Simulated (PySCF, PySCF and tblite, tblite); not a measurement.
# C4H9NO: conformers and averaged spectra, part 3 of 3

PySCF and tblite. Atoms count from 0. The steps go on from the part before.

## 12. Excited states, conformer 1: PBE0/def2-SVPD in chloroform

Job settings and geometry (Å):

```
{"job": {"xc": "PBE0", "basis": "def2-SVPD", "nstates": 6, "ntriplets": 0, "solvent": "chloroform", "kind": "uv"}, "charge": 0, "multiplicity": 1}
C      1.590248     0.551258     0.900696
C      1.110443    -0.745000     0.259969
C     -0.415731    -0.814397     0.213431
C     -0.980513     0.182227    -0.785799
N     -2.165098     0.731132    -0.418748
O     -0.445991     0.463855    -1.833124
H      1.218419     0.639252     1.920338
H      2.676658     0.582604     0.928177
H      1.237398     1.404917     0.327039
H      1.495183    -1.598809     0.821631
H      1.487692    -0.804589    -0.761853
H     -0.835842    -0.636010     1.204856
H     -0.727023    -1.808770    -0.117848
H     -2.633331     0.488513     0.435052
H     -2.616926     1.371806    -1.050123
```

What it wrote:

```text
coarse grid: 12072 points
cycle   1  E = -287.1579526805  dE =  6.951e-01  |g| = 7.946e-01  |ddm| = 5.094e+00
cycle   2  E = -286.8432517434  dE =  3.147e-01  |g| = 1.493e+00  |ddm| = 2.509e+00
cycle   3  E = -287.2833522369  dE = -4.401e-01  |g| = 1.806e-01  |ddm| = 1.738e+00
cycle   4  E = -287.2901381555  dE = -6.786e-03  |g| = 5.299e-02  |ddm| = 2.474e-01
cycle   5  E = -287.2907118184  dE = -5.737e-04  |g| = 1.288e-02  |ddm| = 7.561e-02
cycle   6  E = -287.2907484284  dE = -3.661e-05  |g| = 3.524e-03  |ddm| = 2.113e-02
cycle   7  E = -287.2907511676  dE = -2.739e-06  |g| = 6.151e-04  |ddm| = 5.815e-03
final grid: 115384 points
cycle   8  E = -287.3334576941  dE = -2.931e-05  |g| = 1.144e-02  |ddm| = 1.131e-01
cycle   9  E = -287.3334089979  dE =  4.870e-05  |g| = 1.948e-02  |ddm| = 3.173e-02
cycle  10  E = -287.3334852556  dE = -7.626e-05  |g| = 2.264e-03  |ddm| = 1.947e-02
cycle  11  E = -287.3334863890  dE = -1.133e-06  |g| = 1.295e-04  |ddm| = 2.589e-03
cycle  12  E = -287.3334863927  dE = -3.677e-09  |g| = 6.188e-05  |ddm| = 4.698e-04
cycle  13  E = -287.3334863935  dE = -8.489e-10  |g| = 2.016e-05  |ddm| = 1.336e-04
converged SCF energy = -287.3334863935

Static polarisability (au): isotropic 74.272, principal 65.590 74.743 82.483

Singlet excitations
state   eV       nm        f      main configurations
  1   5.9255    209.2   0.00051   H->L 0.90
  2   7.2084    172.0   0.03227   H->L+1 0.81, H-1->L 0.09
  3   7.4029    167.5   0.11861   H-1->L 0.63, H-1->L+1 0.20
  4   7.4949    165.4   0.10337   H-1->L+1 0.70, H-1->L 0.17
  5   8.0472    154.1   0.02126   H->L+2 0.82
  6   8.2468    150.3   0.05207   H->L+3 0.55, H->L+4 0.28, H->L+2 0.08
```

It took 21 s on 1 thread of Arm Neoverse V2, shared host; peak memory 0.91 GiB.

This run: HOMO -7.56 eV, LUMO 0.53 eV; dipole 4.64 D; S1 5.93 eV.

## 13. Excited states, conformer 2: PBE0/def2-SVPD in chloroform

Job settings and geometry (Å):

```
{"job": {"xc": "PBE0", "basis": "def2-SVPD", "nstates": 6, "ntriplets": 0, "solvent": "chloroform", "kind": "uv"}, "charge": 0, "multiplicity": 1}
C     -2.134085     0.005353     0.355424
C     -0.712890    -0.513091     0.174787
C      0.171882     0.514825    -0.538283
C      1.573587    -0.036335    -0.719657
N      2.347009     0.050340     0.390171
O      1.976464    -0.532946    -1.745796
H     -2.747464    -0.735397     0.862826
H     -2.137351     0.918185     0.947829
H     -2.585156     0.222253    -0.609864
H     -0.729946    -1.432070    -0.413913
H     -0.285267    -0.751974     1.151753
H      0.205811     1.441733     0.037548
H     -0.241864     0.726419    -1.524494
H      3.280337    -0.324690     0.363744
H      2.014518     0.455385     1.246012
```

What it wrote:

```text
coarse grid: 12072 points
cycle   1  E = -287.1579589162  dE =  6.911e-01  |g| = 7.931e-01  |ddm| = 4.805e+00
cycle   2  E = -286.8472291760  dE =  3.107e-01  |g| = 1.488e+00  |ddm| = 2.253e+00
cycle   3  E = -287.2825488432  dE = -4.353e-01  |g| = 1.778e-01  |ddm| = 1.563e+00
cycle   4  E = -287.2891495604  dE = -6.601e-03  |g| = 5.309e-02  |ddm| = 2.619e-01
cycle   5  E = -287.2897219061  dE = -5.723e-04  |g| = 1.364e-02  |ddm| = 7.446e-02
cycle   6  E = -287.2897642473  dE = -4.234e-05  |g| = 3.121e-03  |ddm| = 2.089e-02
cycle   7  E = -287.2897663137  dE = -2.066e-06  |g| = 7.315e-04  |ddm| = 4.676e-03
final grid: 115384 points
cycle   8  E = -287.3328292566  dE = -2.788e-05  |g| = 1.226e-02  |ddm| = 1.080e-01
cycle   9  E = -287.3327695754  dE =  5.968e-05  |g| = 2.129e-02  |ddm| = 3.482e-02
cycle  10  E = -287.3328605785  dE = -9.100e-05  |g| = 2.268e-03  |ddm| = 2.152e-02
cycle  11  E = -287.3328617215  dE = -1.143e-06  |g| = 1.542e-04  |ddm| = 2.591e-03
cycle  12  E = -287.3328617265  dE = -4.970e-09  |g| = 7.944e-05  |ddm| = 4.655e-04
cycle  13  E = -287.3328617280  dE = -1.494e-09  |g| = 1.676e-05  |ddm| = 1.412e-04
cycle  14  E = -287.3328617280  dE = -6.628e-11  |g| = 2.687e-06  |ddm| = 3.683e-05
converged SCF energy = -287.3328617280

Static polarisability (au): isotropic 74.654, principal 63.218 77.902 82.842

Singlet excitations
state   eV       nm        f      main configurations
  1   5.8689    211.3   0.00166   H->L 0.84, H->L+1 0.14
  2   7.1196    174.1   0.03660   H->L+1 0.76, H->L 0.12
  3   7.3493    168.7   0.06691   H-1->L 0.60, H-1->L+1 0.27
  4   7.4971    165.4   0.14885   H-1->L+1 0.60, H-1->L 0.25
  5   7.9331    156.3   0.02034   H->L+2 0.72, H->L+4 0.09
  6   8.1928    151.3   0.00594   H->L+3 0.67, H->L+4 0.14, H->L+2 0.11
```

It took 21 s on 1 thread of Arm Neoverse V2, shared host; peak memory 0.93 GiB.

Key values: HOMO -7.47 eV, LUMO 0.57 eV; dipole 4.94 D; S1 5.87 eV.

## 14. Excited states, conformer 3: PBE0/def2-SVPD in chloroform

Job settings and geometry (Å):

```
{"job": {"xc": "PBE0", "basis": "def2-SVPD", "nstates": 6, "ntriplets": 0, "solvent": "chloroform", "kind": "uv"}, "charge": 0, "multiplicity": 1}
C     -2.209099    -0.117194     0.495423
C     -1.022254    -0.127891    -0.458139
C      0.298006     0.053360     0.284641
C      1.485309     0.044131    -0.663376
N      2.678635     0.204454    -0.036457
O      1.405315    -0.091684    -1.861218
H     -2.124499    -0.922239     1.222827
H     -2.260128     0.826742     1.034618
H     -3.138477    -0.248049    -0.052800
H     -1.126372     0.671598    -1.192983
H     -0.992221    -1.070453    -1.006527
H      0.431999    -0.749922     1.014025
H      0.296387     1.002054     0.827946
H      3.520493     0.211440    -0.587475
H      2.752494     0.321642     0.957582
```

What it wrote:

```text
coarse grid: 12072 points
cycle   1  E = -287.1574239166  dE =  6.955e-01  |g| = 7.944e-01  |ddm| = 5.029e+00
cycle   2  E = -286.8468899853  dE =  3.105e-01  |g| = 1.488e+00  |ddm| = 2.398e+00
cycle   3  E = -287.2829881906  dE = -4.361e-01  |g| = 1.787e-01  |ddm| = 1.655e+00
cycle   4  E = -287.2896302819  dE = -6.642e-03  |g| = 5.234e-02  |ddm| = 2.370e-01
cycle   5  E = -287.2901761336  dE = -5.459e-04  |g| = 1.399e-02  |ddm| = 6.948e-02
cycle   6  E = -287.2902208083  dE = -4.467e-05  |g| = 3.067e-03  |ddm| = 2.173e-02
cycle   7  E = -287.2902228252  dE = -2.017e-06  |g| = 7.030e-04  |ddm| = 4.768e-03
final grid: 115384 points
cycle   8  E = -287.3332704532  dE = -2.585e-05  |g| = 1.181e-02  |ddm| = 1.240e-01
cycle   9  E = -287.3332179683  dE =  5.248e-05  |g| = 2.020e-02  |ddm| = 3.533e-02
cycle  10  E = -287.3332995613  dE = -8.159e-05  |g| = 2.290e-03  |ddm| = 2.085e-02
cycle  11  E = -287.3333007308  dE = -1.170e-06  |g| = 1.188e-04  |ddm| = 2.671e-03
cycle  12  E = -287.3333007334  dE = -2.601e-09  |g| = 7.589e-05  |ddm| = 4.468e-04
cycle  13  E = -287.3333007348  dE = -1.374e-09  |g| = 1.306e-05  |ddm| = 1.322e-04
cycle  14  E = -287.3333007348  dE = -4.161e-11  |g| = 2.704e-06  |ddm| = 3.014e-05
converged SCF energy = -287.3333007348

Static polarisability (au): isotropic 74.276, principal 59.993 78.195 84.639

Singlet excitations
state   eV       nm        f      main configurations
  1   5.9460    208.5   0.00021   H->L 0.97
  2   7.1636    173.1   0.03633   H->L+1 0.88
  3   7.3691    168.2   0.00800   H-1->L+1 0.84, H-1->L+2 0.14
  4   7.4109    167.3   0.20160   H-1->L 0.83
  5   7.9529    155.9   0.01741   H->L+2 0.80, H->L+3 0.12
  6   8.1251    152.6   0.00902   H-1->L+2 0.72, H-1->L+1 0.12
```

It took 21 s on 1 thread of Arm Neoverse V2, shared host; peak memory 0.91 GiB.

In short: HOMO -7.56 eV, LUMO 0.63 eV; dipole 4.65 D; S1 5.95 eV.

## 15. Excited states, conformer 4: PBE0/def2-SVPD in chloroform

Job settings and geometry (Å):

```
{"job": {"xc": "PBE0", "basis": "def2-SVPD", "nstates": 6, "ntriplets": 0, "solvent": "chloroform", "kind": "uv"}, "charge": 0, "multiplicity": 1}
C      0.950970     1.634457     0.060549
C      0.133296     0.736009    -0.858646
C     -0.896927    -0.086084    -0.075432
C     -0.218940    -1.065055     0.867037
N      0.330054    -2.135856     0.242912
O     -0.153025    -0.918992     2.065615
H      0.304659     2.347713     0.566293
H      1.458539     1.043280     0.818564
H      1.696400     2.185638    -0.508219
H      0.803181     0.065247    -1.402601
H     -0.391906     1.349127    -1.594958
H     -1.536782    -0.637887    -0.767199
H     -1.517476     0.582787     0.521374
H      0.269380    -2.266947    -0.750191
H      0.814076    -2.825446     0.792990
```

What it wrote:

```text
coarse grid: 12072 points
cycle   1  E = -287.1575515796  dE =  6.926e-01  |g| = 7.926e-01  |ddm| = 4.926e+00
cycle   2  E = -286.8480199584  dE =  3.095e-01  |g| = 1.485e+00  |ddm| = 2.392e+00
cycle   3  E = -287.2818491696  dE = -4.338e-01  |g| = 1.803e-01  |ddm| = 1.676e+00
cycle   4  E = -287.2886421628  dE = -6.793e-03  |g| = 5.294e-02  |ddm| = 2.726e-01
cycle   5  E = -287.2892210671  dE = -5.789e-04  |g| = 1.239e-02  |ddm| = 7.705e-02
cycle   6  E = -287.2892547371  dE = -3.367e-05  |g| = 3.493e-03  |ddm| = 2.155e-02
cycle   7  E = -287.2892573963  dE = -2.659e-06  |g| = 6.419e-04  |ddm| = 5.366e-03
final grid: 115384 points
cycle   8  E = -287.3321823972  dE = -2.983e-05  |g| = 1.209e-02  |ddm| = 1.159e-01
cycle   9  E = -287.3321244059  dE =  5.799e-05  |g| = 2.099e-02  |ddm| = 3.572e-02
cycle  10  E = -287.3322131516  dE = -8.875e-05  |g| = 2.277e-03  |ddm| = 2.165e-02
cycle  11  E = -287.3322142961  dE = -1.145e-06  |g| = 1.663e-04  |ddm| = 2.648e-03
cycle  12  E = -287.3322143024  dE = -6.289e-09  |g| = 6.405e-05  |ddm| = 5.236e-04
cycle  13  E = -287.3322143033  dE = -8.940e-10  |g| = 2.336e-05  |ddm| = 1.503e-04
converged SCF energy = -287.3322143033

Static polarisability (au): isotropic 74.076, principal 65.593 77.043 79.592

Singlet excitations
state   eV       nm        f      main configurations
  1   5.8053    213.6   0.00160   H->L 0.83, H->L+1 0.12
  2   7.1088    174.4   0.02247   H->L+1 0.71, H-1->L 0.14, H->L 0.11
  3   7.3169    169.4   0.10176   H-1->L 0.65, H-1->L+1 0.15, H->L+1 0.10
  4   7.5095    165.1   0.11201   H-1->L+1 0.77, H-1->L 0.12
  5   7.9978    155.0   0.01477   H->L+3 0.76, H->L+2 0.18
  6   8.0465    154.1   0.03425   H->L+2 0.78, H->L+3 0.16
```

Wall time 21 s (1 thread of Arm Neoverse V2, shared host); peak memory 0.83 GiB.

This run: HOMO -7.46 eV, LUMO 0.46 eV; dipole 4.93 D; S1 5.81 eV.

## 16. The ensemble: properties at PBE0/pcSseg-1 in chloroform

Job settings and geometry (Å):

```
{"job": {"study": "conf", "smiles": "CCCC(N)=O", "search": {"seed": 1342, "n_embed": 150, "ff_keep": 22, "window": 3.0, "nmax": 6, "temps": [250, 273.15, 298.15, 323.15, 373.15], "t_ref": 298.15, "order": 0.001}, "level": {"nmr": {"xc": "PBE0", "basis": "pcSseg-1", "solvent": "chloroform"}, "j": {"xc": "B3LYP", "basis": {"default": "6-31G*", "H": "pcJ-1"}, "nuclei": ["H", "F", "P", "Si", "B"]}, "uv": {"xc": "PBE0", "basis": "def2-SVPD", "nstates": 6, "ntriplets": 0, "solvent": "chloroform"}}, "kind": "conf"}, "charge": 0, "multiplicity": 1}
C      1.590248     0.551258     0.900696
C      1.110443    -0.745000     0.259969
C     -0.415731    -0.814397     0.213431
C     -0.980513     0.182227    -0.785799
N     -2.165098     0.731132    -0.418748
O     -0.445991     0.463855    -1.833124
H      1.218419     0.639252     1.920338
H      2.676658     0.582604     0.928177
H      1.237398     1.404917     0.327039
H      1.495183    -1.598809     0.821631
H      1.487692    -0.804589    -0.761853
H     -0.835842    -0.636010     1.204856
H     -0.727023    -1.808770    -0.117848
H     -2.633331     0.488513     0.435052
H     -2.616926     1.371806    -1.050123
```

What it wrote:

```text
conformer  sym    E(xTB)   E(DFT)   G(298.15 K)  weight  dipole/D
    1     C1      0.117    0.000    0.000   0.7014    4.485
    2     C1      0.007    0.882    1.361   0.0706    4.719
    3     Cs      0.045    0.349    0.834   0.1717    4.522
    4     C1      0.000    0.938    1.494   0.0563    4.704

mean shielding (ppm) by class
class atoms           250 K   273.15 K   298.15 K   323.15 K   373.15 K
  0 C  0            171.634    171.619    171.604     171.59    171.564
  1 C  1            165.074    164.988      164.9    164.818     164.67
  2 C  2            147.412    147.347     147.28    147.218    147.107
  3 C  3             10.448      10.43     10.412     10.395     10.364
  4 N  4            143.853    143.977    144.098    144.208    144.399
  5 O  5            -42.258    -42.666    -43.076    -43.454    -44.121
  6 H  6,7,8         30.778     30.775     30.772     30.769     30.764
  7 H  9,10          30.021     30.022     30.023     30.023     30.024
  8 H  11,12         29.546     29.547     29.548     29.549     29.551
  9 H  13,14         26.502     26.504     26.506     26.508     26.511
```

It took 3.3 min on 1 thread of Arm Neoverse V2, shared host. This counts the runs that the step sums up.

The search (ETKDG and KDG, MMFF94s, GFN2-xTB) embedded 150 structures, kept 4 distinct ones after the force field and 4 after xTB; 4 were carried on (window 3.0 kcal/mol at the search's own energies). Energies: PBE0/pcSseg-1 in chloroform with D3(BJ).

Conformer by conformer (298 K):

| no. | group | mirror pair | ΔE xTB | ΔE DFT | ΔG | weight (%) | μ (D) | C0–C1–C2–C3 (°) | C1–C2–C3–O5 (°) | O5–C3–N4–H13 (°) | A, B, C (GHz) |
| --- | --- | --- | --- | --- | --- | --- | --- | --- | --- | --- | --- |
| 1 | C1 | yes | 0.12 | 0.00 | 0.00 | 70.1 | 4.49 | 70 | 36 | 178 | 6.09, 2.28, 2.14 |
| 2 | C1 | yes | 0.01 | 0.88 | 1.36 | 7.1 | 4.72 | -179 | 99 | -1 | 7.88, 1.89, 1.68 |
| 3 | Cs | no | 0.04 | 0.35 | 0.83 | 17.2 | 4.52 | -180 | 0 | 0 | 8.81, 1.86, 1.58 |
| 4 | C1 | yes | 0.00 | 0.94 | 1.49 | 5.6 | 4.70 | -65 | 105 | 179 | 5.60, 2.47, 2.17 |

Energies in kcal/mol. ΔG holds xTB vibrations and rotation, symmetry numbers and mirror pairs.

Weights (%) by temperature:

| no. | 250 K | 273 K | 298 K | 323 K | 373 K |
| --- | --- | --- | --- | --- | --- |
| 1 | 73.9 | 72.0 | 70.1 | 68.4 | 65.5 |
| 3 | 16.6 | 16.9 | 17.2 | 17.4 | 17.6 |
| 2 | 5.4 | 6.2 | 7.1 | 7.9 | 9.3 |
| 4 | 4.2 | 4.9 | 5.6 | 6.3 | 7.6 |

How the weights hang on the way they are made:

| scheme | 1 | 3 | 2 | 4 | mean μ (D) |
| --- | --- | --- | --- | --- | --- |
| DFT free energy | 70 | 17 | 7 | 6 | 4.52 |
| DFT energy, symmetry counted | 59 | 16 | 13 | 12 | 4.55 |
| DFT energy alone | 50 | 28 | 11 | 10 | 4.54 |
| xTB energy, symmetry counted | 25 | 14 | 30 | 31 | 4.63 |
| xTB free energy | 40 | 20 | 21 | 19 | 4.58 |
| lowest conformer only | 100 | 0 | 0 | 0 | 4.49 |
| equal weights | 25 | 25 | 25 | 25 | 4.61 |
| conformers found from three starts alone | 80 | 20 | 0 | 0 | 4.49 |

Shifts against references run at the same level (1H TMS 31.70, 13C TMS 187.6, 17O H2O 342.2, 15N NH3 269.8 ppm of shielding), by class of atoms, at 298 K:

| atoms | environment | no. 1 | no. 3 | no. 2 | average | measured |
| --- | --- | --- | --- | --- | --- | --- |
| C3 | amide carbonyl carbon | 177.1 | 176.9 | 178.2 | 177.2 | – |
| C2 | sp3 CH2 α to a carbonyl | 39.8 | 39.7 | 44.8 | 40.3 | – |
| C1 | sp3 CH2 | 22.0 | 21.9 | 28.2 | 22.7 | – |
| C0 | methyl carbon | 15.9 | 15.8 | 17.9 | 16.0 | – |
| H13, H14 | hydrogen on an amide-type nitrogen | 5.22 | 5.15 | 5.07 | 5.19 | – |
| H11, H12 | hydrogen on an sp3 CH2 α to a carbonyl | 2.16 | 2.18 | 2.01 | 2.15 | 2.19 |
| H9, H10 | hydrogen on an sp3 CH2 | 1.71 | 1.52 | 1.70 | 1.68 | 1.68 |
| H6, H7, H8 | hydrogen on a methyl carbon | 0.89 | 0.98 | 1.09 | 0.93 | 0.99 |
| N4 | amide-type nitrogen | 127.6 | 121.5 | 121.4 | 125.8 | – |
| O5 | amide-type carbonyl oxygen | 380.4 | 391.7 | 396.4 | 385.3 | – |

Measured: solution, not stated per compound (mostly CDCl3 or CCl4); Pretsch, Buehlmann, Badertscher, Structure Determination of Organic Compounds, 4th ed. (2009).

Couplings (Hz, B3LYP/6-31G*+pcJ-1; one pair named for each class), from conformers that hold 100 % of the weight:

| pair | bonds | no. 1 | no. 3 | no. 2 | average |
| --- | --- | --- | --- | --- | --- |
| H11–H12 | 2 | -14.9 | -16.6 | -11.7 | -14.8 |
| H6–H7 | 2 | -13.6 | -13.6 | -13.8 | -13.7 |
| H9–H10 | 2 | -13.5 | -14.4 | -13.3 | -13.6 |
| H13–H14 | 2 | 5.8 | 5.8 | 5.9 | 5.8 |
| H9–H12 | 3 | 9.2 | 4.3 | 4.3 | 8.0 |
| H6–H9 | 3 | 7.3 | 7.6 | 7.4 | 7.4 |
| H9–H11 | 3 | 2.2 | 13.0 | 13.8 | 4.9 |

Effective distances for nuclear Overhauser effects, ⟨r⁻⁶⟩^(−1/6) over all pairs of two classes (Å): H6···H9 2.60; H9···H11 2.60; H11···H13 2.76; H6···H11 3.07; H9···H13 4.04.

Lowest and brightest singlet by conformer (PBE0/def2-SVPD in chloroform): no. 1 5.93 and 7.40 eV; no. 3 5.95 and 7.41 eV; no. 2 5.87 and 7.50 eV; no. 4 5.81 and 7.51 eV.

## 17. Results

What follows sums up all 3 parts.

| quantity | value |
| --- | --- |
| conformers | 4; the first in weight is no. 1 (C1), 70 % at 298 K |
| root-mean-square dipole | 4.52 D |
| averaged 13C shifts (PBE0/pcSseg-1 in chloroform) | 177.2, 40.3, 22.7, 16.0 ppm |
| averaged 1H shifts (PBE0/pcSseg-1 in chloroform) | 5.19, 2.15, 1.68, 0.93 ppm |

**Reading.** Conformer 1 leads with 70 % at 298 K, and its share goes from 74 % at 250 K to 66 % at 373 K. xTB puts no. 4 lowest, DFT no. 1. Among conformers over 5 %, C1 differs by 6.3 ppm, while the average moves by 0.4 ppm from 250 to 373 K. Against 3 measured 1H shifts the average misses by 0.04 ppm, the leading conformer alone by 0.06 ppm. Vibration is missing from the shifts, so part of that gap is not the functional's. Among vicinal couplings, H9–H11 differs most between the conformers listed (2.2 for no. 1, 13.0 for no. 3, 13.8 for no. 2; average 4.9 Hz). Where an open-chain amide-type bond turns slowly on the NMR time scale, such averages don't hold. Protons on O, N, S or Se exchange and bind to solvent, so their values hold for the lone molecule only.
